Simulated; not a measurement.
With plane-wave PAW PBEsol, Li in the bcc (W type) structure (Im-3m) relaxes to a = 3.434 Å.

Electronic character: metallic (no gap).

An equation-of-state fit gives a bulk modulus of 13.7 GPa. The relaxed-ion elastic constants in GPa are C11 = 14.6, C12 = 13.2, C44 = 11.2. The phonon dispersion is stable (no imaginary branch).

Measured, for comparison: a (Å) 3.449 [static lattice; 0 K; as given in Gábor I. Csonka, John P. Perdew, Adrienn Ruzsinszky et al., Physical Review B (2009), arXiv:0903.4037] against 3.434; B₀ (GPa) 13.8 [static lattice; 0 K; as given in H. Levämäki, M. P. J. Punkkinen, K. Kokko et al., Physical Review B (2014), arXiv:1402.3671] against 13.7; C11 (GPa) 14.7 [temperature not stated; as given in arXiv:1601.06701] against 14.6. The calculation is for a static lattice.

The cell was relaxed with PBEsol under the symmetry of its start. As this level gives no gap, shear constants depend on the k-mesh and smearing (Fermi–Dirac, 0.1 eV here). As this level gives no gap, phonon frequencies hold no LO–TO term and depend on the k-mesh and smearing (Fermi–Dirac, 0.1 eV here).

Potentials: the earlier of the program's two PAW sets. The files were generated under PBE; for other functionals the program regenerates the frozen cores, and for LDA and PBEsol the local potential too.
